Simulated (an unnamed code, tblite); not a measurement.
# Fluorite CaF₂, band gap

Reference value: 11.8 eV (measured, temperature not stated, not corrected to a static lattice, indirect, our sources range from 11.80 to 12.00; as tabulated in Cadelano and Cappellini (2011), arXiv:1107.5962).

| level (code) | value (eV) | cell (Å³/atom) | difference (eV) |
|---|---|---|---|
| GFN2-xTB (tblite) | 5.21 | 9.40 | -6.59 |
| LDA (unnamed code) | 6.92 (indirect) | 13.59 | -4.88 |
| PBE (unnamed code) | 7.30 (indirect) | 13.59 | -4.50 |
| rVV10 (unnamed code) | 6.83 (indirect) | 13.68 | -4.97 |
| r²SCAN-D4 (unnamed code) | 8.07 (indirect) | 13.33 | -3.73 |
| PBE0 (unnamed code) | 10.13 (indirect) | 13.59 | -1.67 |
| r²SCAN0 (unnamed code) | 10.52 (indirect) | 13.59 | -1.28 |
| Hartree–Fock (unnamed code) | 18.97 (indirect) | 13.59 | +7.17 |
| G0W0@PBEsol+SOC (unnamed code) | 11.07 | 13.59 | -0.73 |

Leaving aside GFN2-xTB (doubt noted below): Closest of the ranked levels: G0W0@PBEsol+SOC (-0.73 eV). Farthest off among them: Hartree–Fock (+7.17 eV).

Density-functional gaps are differences of (generalised) Kohn–Sham levels of a static lattice; semilocal ones lie below quasiparticle gaps as a rule. Measured gaps hold zero-point and thermal shifts unless a correction is named.  GFN2-xTB: the gap is read on the k mesh or supercell of the run alone and can be too large. GFN2-xTB: the cell moved over 20 % in volume from its start. GFN2-xTB: the method was fitted mainly to molecules. G0W0@PBEsol+SOC: spin–orbit coupling enters as the shift of the gap found with a semilocal functional. Values are at the measured cell; GFN2-xTB at the level's own relaxed cell; rVV10 at the level's own relaxed cell; r²SCAN-D4 at the level's own equilibrium cell. Cutoffs and k meshes differ between the levels. The unnamed code's density-functional and Hartree–Fock values are scalar-relativistic unless marked +SOC, with PAW data made under PBE.

Differences are worked out from the printed values.

The unnamed code is an electronic-structure program.
